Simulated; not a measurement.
# Rock-salt NaBr: properties by level of theory

Reference values: lattice constant a 5.926 Å (measured, low temperature, zero-point motion not removed; as tabulated in Doll and Stoll (1998), arXiv:cond-mat/9801031); bulk modulus 22.6 GPa (measured, 4 K, zero-point motion not removed; as tabulated in Doll and Stoll (1998), arXiv:cond-mat/9801031); cohesive energy 3.03 eV/atom (measured, zero-point energy (Debye) added; as tabulated in Doll and Stoll (1998), arXiv:cond-mat/9801031); band gap 7.1 eV (measured, temperature not stated, not corrected to a static lattice; as tabulated in Aguado et al. (1998), arXiv:cond-mat/9809176).

```csv
level (code),equilibrium lattice constant a (Å),bulk modulus B0 (GPa),cohesive energy (eV/atom),band gap (eV)
LDA,5.785,26.5,3.19,3.79
revPBE,6.176,15.9,2.64,4.14
rVV10,5.945,23.5,2.98,3.88
r²SCAN,5.948,22.4,3.01,4.94
HSE06,5.992,20.4,2.84,5.37
Hartree–Fock,6.158,17.5,2.32,12.13
```

Differences from the reference values (errors of the level alone only where the reference is corrected to a static lattice):

```tsv
level	lattice constant a (%)	bulk modulus (%)	band gap (eV)
LDA	-2.38	+17.3	-3.31
revPBE	+4.22	-30	-2.96
rVV10	+0.32	+4.0	-3.22
r²SCAN	+0.37	-0.9	-2.16
HSE06	+1.11	-9.7	-1.73
Hartree–Fock	+3.91	-23	+5.03
```

Nearest: lattice constant a, not ranked (one source); bulk modulus, not ranked (one source); band gap, HSE06 or r²SCAN.

Computed values are for a static lattice. Spin–orbit coupling is included only where a level's name says +SOC; with heavier elements it mostly lowers gaps and can invert bands.  revPBE: the cell's volume is over a tenth larger than the published one, which is the level's own overestimate. Band gaps are at a published cell slightly larger than the low-temperature one above; revPBE at the level's own equilibrium cell; rVV10 at the level's own relaxed cell. Cutoffs and k meshes differ between the levels. The program's density-functional and Hartree–Fock values are scalar-relativistic unless marked +SOC, with PAW data made under PBE.

Caveats: the program's density-functional and Hartree–Fock values are scalar-relativistic unless marked +SOC, with PAW data made under PBE.

Differences are worked out from the printed values.

Free atoms are spin-polarised, in the lowest state found; at levels without +SOC their spin–orbit coupling is left out.

The program is a first-principles code.
